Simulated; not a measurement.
With PBEsol in a plane-wave PAW code, YGa2 in the hexagonal phase (P6/mmm; Ga on 2d, Y on 1a) relaxes to a = 4.161 Å, c = 4.043 Å. Against the elements it lies at -69 kJ/mol-atom, with no fitted shifts.

Electronic character: metallic (no gap). Gap from PBEsol with spin–orbit coupling: none (metallic).

The relaxed-ion elastic constants in GPa are C11 = 193, C12 = 55.6, C13 = 43.0, C33 = 102, C44 = 62.7. The elastic constants imply a Debye temperature near 375 K. Bader charges are Ga -0.75, Y +1.49 e.

Measured, for comparison: ΔH_f (eV/atom) -0.71 [room temperature; 298 K; as given in Amanda Wang, Ryan Kingsbury, Matthew McDermott et al., Scientific Reports (2021), doi:10.1038/s41598-021-94550-5] against -0.72. The calculation is for a static lattice.

The workflow started from an entry of the Crystallography Open Database (COD). Whether it is the stable phase at ambient conditions was not checked. Symmetry was held in the PBEsol relaxation; whether a distortion lowers the energy is not shown. No spin polarisation was allowed. As this level gives no gap, shear constants depend on the k-mesh and smearing (Fermi–Dirac, 0.1 eV here). Axis ratios of metals converge slowly with the k-mesh, so a and c are less sure than the volume. On the denser mesh and wider smearing of the elastic run this cell carries a stress of 0.4 GPa. The references are the lowest solids computed at this level, not always the standard phases. Spin–orbit coupling is left out wherever it is not named.

Potentials: the later of the program's two PAW sets.
